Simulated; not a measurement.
# AlH2F: one molecule under many settings, part 2 of 2

Gaussian basis; the settings change from run to run. The steps go on from the part before.

## (6) wB97X-V/cc-pVTZ-DK

This run has atoms shaken by 0.15 Å.

Contents of in.yaml:

```yaml
crystal:
  periodic: [false, false, false]
  atoms:
    - {symbol: F, position_ang: [-0.274529, 0.065476, 1.526900]}
    - {symbol: Al, position_ang: [0.053980, -0.185792, -0.302891]}
    - {symbol: H, position_ang: [-0.491016, -1.000304, -0.985856]}
    - {symbol: H, position_ang: [0.860340, 1.128328, -0.597904]}
basis:
  gaussian: {orbitals: cc-pVTZ-DK}
hamiltonian: {xc: {name: wB97X-V}}
output: {forces: true}
```

On the command line:

```console
$ dft run in.yaml --threads 4 --pin off --events-out ev --progress --plain --max-ram 10444MiB
```

What it wrote:

```text
Functional definition: wB97X-V
  name "wB97X-V"
  cite "Mardirossian & Head-Gordon, Phys. Chem. Chem. Phys. 16, 9904 (2014) doi:10.1039/C3CP54374A"
  cite "Becke, J. Chem. Phys. 107, 8554 (1997) doi:10.1063/1.475007"
  cite "Vydrov & Van Voorhis, J. Chem. Phys. 133, 244103 (2010) doi:10.1063/1.3521275"
  parameter omega = 0.3/bohr
  parameter cx = 0.167
  parameter cx1 = 0.603
  parameter cx2 = 1.194
  parameter css0 = 0.556
  parameter css1 = -0.257
  parameter cos0 = 1.219
  parameter cos1 = -1.850
  parameter b = 6.0
  parameter c = 0.01
  exchange = spin_sum(e_x_unif_sr(omega)*poly(b97_u_x, 1 - cx, cx1, cx2)) + cx*exact_x_sr(omega) + exact_x_lr(omega)
  correlation = spin_sum(e_c_pw_same_spin*poly(b97_u_same, css0, css1))
      + integral(e_c_pw_opposite_spin*poly(b97_u_opposite, cos0, cos1)) + vv10(b, c)
550 factors; their error is unknown
132 factors; integrals over basis functions are off by at most 1.4e-5 eV
mean field evaluation 1: about -9356.6483 eV, gradient 3.9e1 eV
mean field evaluation 2: about -9355.1191 eV, gradient 5.6e1 eV
mean field evaluation 4: about -9359.1536 eV, gradient 3.1e-1 eV
mean field evaluation 8: about -9359.1844 eV, gradient 3.6e-3 eV
mean field -9359.18436463 eV, -343.9436815171 hartree, gradient 1.1e-5 eV, S^2 0.000000; 0 other end points of the search recorded, 0 dependent functions left out
the calculation of the forces begins
reference -9359.18436269 eV, -343.9436814459 hartree; 12, 12 occupied and 80, 80 virtual orbitals, 550 factors
Total energy: -9359.18436269 eV, -343.9436814459 hartree
Relativity: scalar
Atom 0 at    -0.274529     0.065476     1.526900 Å, force     0.412090    -0.948332    -3.160336 eV/Å
Atom 1 at     0.053980    -0.185792    -0.302891 Å, force     4.659908     9.514916    10.288771 eV/Å
Atom 2 at    -0.491016    -1.000304    -0.985856 Å, force    -5.336082    -8.430866    -6.682455 eV/Å
Atom 3 at     0.860340     1.128328    -0.597904 Å, force     0.264084    -0.135719    -0.445981 eV/Å
Dipole moment:     0.075733    -0.310867    -0.586159 e Å
```

Run time: 1.4 s. Hardware: 4 threads of Arm Neoverse V1, shared host.

Largest force 14.768 eV/Å, dipole 3.21 D.

## (7) PBEsol/x2c-TZVPPall

This run has atoms shaken by 0.03 Å, D3(BJ) dispersion.

Contents of in.yaml:

```yaml
crystal:
  periodic: [false, false, false]
  atoms:
    - {symbol: F, position_ang: [-0.350955, -0.026541, 1.536773]}
    - {symbol: Al, position_ang: [0.046310, -0.009270, -0.023631]}
    - {symbol: H, position_ang: [-0.426503, -1.278924, -0.870810]}
    - {symbol: H, position_ang: [0.777885, 1.259069, -0.577876]}
basis:
  gaussian: {orbitals: x2c-TZVPPall}
hamiltonian: {xc: {name: PBEsol}, dispersion: d3bj}
output: {forces: true}
```

Launched as before.

What it wrote:

```text
Functional definition: PBEsol
  name "PBEsol"
  cite "Perdew et al., Phys. Rev. Lett. 100, 136406 (2008) doi:10.1103/PhysRevLett.100.136406"
  cite "Perdew, Burke & Ernzerhof, Phys. Rev. Lett. 77, 3865 (1996) doi:10.1103/PhysRevLett.77.3865"
  parent pbesol
  exchange = pbesol_x
  correlation = pbesol_c
541 factors; their error is unknown
mean field evaluation 1: about -9332.7848 eV, gradient 4.1e1 eV
mean field evaluation 2: about -9320.0956 eV, gradient 1.0e2 eV
mean field evaluation 4: about -9335.4663 eV, gradient 1.9e0 eV
mean field evaluation 8: about -9335.4735 eV, gradient 1.2e-2 eV
mean field evaluation 16: about -9335.4673 eV, gradient 3.1e-5 eV
mean field -9335.46729405 eV, -343.0720952494 hartree, gradient 3.1e-5 eV, S^2 0.000000; 0 other end points of the search recorded, 0 dependent functions left out
the calculation of the forces begins
reference -9335.46733259 eV, -343.0720966656 hartree; 12, 12 occupied and 89, 89 virtual orbitals, 541 factors
Total energy: -9335.47881396 eV, -343.0725185981 hartree
Relativity: scalar
Atom 0 at    -0.350955    -0.026541     1.536773 Å, force    -0.319097     0.009945     1.485390 eV/Å
Atom 1 at     0.046310    -0.009270    -0.023631 Å, force     0.050399    -0.325101    -1.429767 eV/Å
Atom 2 at    -0.426503    -1.278924    -0.870810 Å, force     0.086377     0.082634     0.034342 eV/Å
Atom 3 at     0.777885     1.259069    -0.577876 Å, force     0.182320     0.232522    -0.089965 eV/Å
Dipole moment:     0.087976     0.011826    -0.219522 e Å
```

Wall time 0.5 s (4 threads of Arm Neoverse V1, shared host).

Largest force 1.519 eV/Å, dipole 1.14 D.

## (8) PBE/def2-TZVPD

Set apart from the defaults: atoms shaken by 0.15 Å, D3(BJ) with three-body dispersion.

Contents of in.yaml:

```yaml
crystal:
  periodic: [false, false, false]
  atoms:
    - {symbol: F, position_ang: [-0.412338, 0.155012, 1.772209]}
    - {symbol: Al, position_ang: [-0.116393, 0.121432, -0.294956]}
    - {symbol: H, position_ang: [-0.182572, -1.285169, -0.824281]}
    - {symbol: H, position_ang: [0.865301, 1.128731, -0.713608]}
basis:
  gaussian: {orbitals: def2-TZVPD}
hamiltonian: {xc: {name: PBE}, dispersion: d3bjatm}
output: {forces: true}
```

The command is unchanged.

What it wrote:

```text
Functional definition: PBE
  name "PBE"
  cite "Perdew, Burke & Ernzerhof, Phys. Rev. Lett. 77, 3865 (1996) doi:10.1103/PhysRevLett.77.3865"
  parent pbe
  parameter kappa = 0.804
  parameter beta = 0.06672455060314922
  exchange = pbe_x(kappa = kappa, mu = beta*pi^2/3)
  correlation = pbe_c(beta = beta)
563 factors; their error is unknown
mean field evaluation 1: about -9337.4248 eV, gradient 4.6e1 eV
mean field evaluation 2: about -9228.1258 eV, gradient 2.1e2 eV
mean field evaluation 4: about -9341.1536 eV, gradient 8.4e0 eV
mean field evaluation 8: about -9341.3178 eV, gradient 1.3e-1 eV
mean field evaluation 16: about -9341.3154 eV, gradient 4.5e-5 eV
mean field -9341.31542620 eV, -343.2870101417 hartree, gradient 4.5e-5 eV, S^2 0.000000; 0 other end points of the search recorded, 0 dependent functions left out
the calculation of the forces begins
reference -9341.31547022 eV, -343.2870117595 hartree; 12, 12 occupied and 89, 89 virtual orbitals, 563 factors
Total energy: -9341.34622378 eV, -343.2881419320 hartree
Atom 0 at    -0.412338     0.155012     1.772209 Å, force     0.256202     0.072207    -3.776849 eV/Å
Atom 1 at    -0.116393     0.121432    -0.294956 Å, force    -0.531132    -0.700601     5.052804 eV/Å
Atom 2 at    -0.182572    -1.285169    -0.824281 Å, force    -0.584238    -1.050043    -0.585977 eV/Å
Atom 3 at     0.865301     1.128731    -0.713608 Å, force     0.859168     1.678437    -0.689978 eV/Å
Dipole moment:    -0.107270     0.097086    -0.818271 e Å
```

Wall time 0.5 s (4 threads of Arm Neoverse V1, shared host).

Largest force 5.129 eV/Å, dipole 3.99 D.

## (9) r2SCAN0/ANO-RCC-VTZP

Options: charge -1, multiplicity 2, atoms shaken by 0.08 Å.

Contents of in.yaml:

```yaml
crystal:
  periodic: [false, false, false]
  atoms:
    - {symbol: F, position_ang: [-0.525015, -0.162162, 1.557260]}
    - {symbol: Al, position_ang: [-0.041172, 0.041222, -0.082092]}
    - {symbol: H, position_ang: [-0.358770, -1.274536, -0.855473]}
    - {symbol: H, position_ang: [0.714566, 1.228341, -0.578173]}
basis:
  gaussian: {orbitals: ANO-RCC-VTZP}
total_charge: -1
magnetization: {spin_polarized: true, initial_magnetization: 1}
hamiltonian: {xc: {name: r2SCAN0}}
```

Same command.

What it wrote:

```text
Functional definition: r2SCAN0
  name "r2SCAN0"
  cite "Bursch, Neugebauer, Ehlert & Grimme, J. Chem. Phys. 156, 134105 (2022) doi:10.1063/5.0086040"
  cite "Furness, Kaplan, Ning, Perdew & Sun, J. Phys. Chem. Lett. 11, 8208 (2020) doi:10.1021/acs.jpclett.0c02405"
  cite "Furness, Kaplan, Ning, Perdew & Sun, J. Phys. Chem. Lett. 11, 9248 (2020) doi:10.1021/acs.jpclett.0c03077"
  parent r2scan
  parameter a = 0.25
  parameter k0 = 0.174
  parameter k1 = 0.065
  parameter a1 = 4.9479
  exchange = (1 - a)*r2scan_x(k0 = k0, k1 = k1, a1 = a1) + a*exact_x
  correlation = r2scan_c
726 factors; their error is unknown
mean field evaluation 1: about -9356.5380 eV, gradient 3.6e1 eV
mean field evaluation 2: about -9354.4612 eV, gradient 5.1e1 eV
mean field evaluation 4: about -9361.1892 eV, gradient 5.0e-1 eV
mean field evaluation 8: about -9361.2028 eV, gradient 1.9e-2 eV
mean field evaluation 16: about -9361.2029 eV, gradient 7.7e-5 eV
mean field -9361.20285294 eV, -344.0178595942 hartree, gradient 7.7e-5 eV, S^2 0.758996; 2 other end points of the search recorded, 0 dependent functions left out
reference -9361.20287574 eV, -344.0178604321 hartree; 13, 12 occupied and 79, 80 virtual orbitals, 726 factors
Total energy: -9361.20287574 eV, -344.0178604321 hartree
Relativity: scalar
```

Wall time 2.8 s (4 threads of Arm Neoverse V1, shared host).

⟨S²⟩ 0.759.

## (10) r2SCANh/cc-pVTZ

Contents of in.yaml:

```yaml
crystal:
  periodic: [false, false, false]
  atoms:
    - {symbol: F, position_ang: [-0.330317, -0.029967, 1.551872]}
    - {symbol: Al, position_ang: [0.026202, -0.014763, -0.058872]}
    - {symbol: H, position_ang: [-0.405822, -1.276273, -0.898294]}
    - {symbol: H, position_ang: [0.765436, 1.260705, -0.615106]}
basis:
  gaussian: {orbitals: cc-pVTZ}
hamiltonian: {xc: {name: r2SCANh}}
```

Same command.

What it wrote:

```text
Functional definition: r2SCANh
  name "r2SCANh"
  cite "Bursch, Neugebauer, Ehlert & Grimme, J. Chem. Phys. 156, 134105 (2022) doi:10.1063/5.0086040"
  cite "Furness, Kaplan, Ning, Perdew & Sun, J. Phys. Chem. Lett. 11, 8208 (2020) doi:10.1021/acs.jpclett.0c02405"
  cite "Furness, Kaplan, Ning, Perdew & Sun, J. Phys. Chem. Lett. 11, 9248 (2020) doi:10.1021/acs.jpclett.0c03077"
  parent r2scan
  parameter a = 0.1
  parameter k0 = 0.174
  parameter k1 = 0.065
  parameter a1 = 4.9479
  exchange = (1 - a)*r2scan_x(k0 = k0, k1 = k1, a1 = a1) + a*exact_x
  correlation = r2scan_c
539 factors; their error is unknown
mean field evaluation 1: about -9344.8742 eV, gradient 3.9e1 eV
mean field evaluation 2: about -9339.4729 eV, gradient 7.3e1 eV
mean field evaluation 4: about -9347.0535 eV, gradient 7.2e-1 eV
mean field evaluation 8: about -9347.0533 eV, gradient 1.0e-1 eV
mean field -9347.05331171 eV, -343.4978735452 hartree, gradient 3.9e-5 eV, S^2 0.000000; 0 other end points of the search recorded, 0 dependent functions left out
reference -9347.05332340 eV, -343.4978739746 hartree; 12, 12 occupied and 80, 80 virtual orbitals, 539 factors
Total energy: -9347.05332340 eV, -343.4978739746 hartree
```

It took 0.95 s on 4 threads of Arm Neoverse V1, shared host.

## (11) All runs side by side

```
               level  charge  multiplicity  geometry  functions  energy (eV)    time
  wB97M-V/def2-TZVPP      -1             2   relaxed        101    -9347.521    12 s
     CCSDT/def2-SVPD       0             1   relaxed         63    -9326.002     4 s
      wB97M-V/6-31G*      -1             2   relaxed         38    -9345.144    14 s
      B3LYP5/pcseg-2       0             1    shaken         92    -9360.974   1.1 s
  wB97X-V/cc-pVTZ-DK       0             1    shaken         92    -9359.184   1.4 s
 PBEsol/x2c-TZVPPall       0             1    shaken        101    -9335.479   0.5 s
      PBE/def2-TZVPD       0             1    shaken        101    -9341.346   0.5 s
r2SCAN0/ANO-RCC-VTZP      -1             2    shaken         92    -9361.203   2.8 s
     r2SCANh/cc-pVTZ       0             1   relaxed         92    -9347.053  0.95 s
```

## (12) Results

This closing draws on all 2 parts.

| quantity | value |
| --- | --- |
| runs | 9 |
| quickest | PBEsol/x2c-TZVPPall, 0.5 s |
| slowest | wB97M-V/6-31G*, 14 s |
| spread of total energies, same state and geometry | 21.1 eV |

What this shows: Run time spans a factor of 28, from PBEsol/x2c-TZVPPall to wB97M-V/6-31G*. The jobs differ in tasks and options as well as level. Total energies at one charge and spin differ by 21 eV between levels, so only differences within one level mean anything.
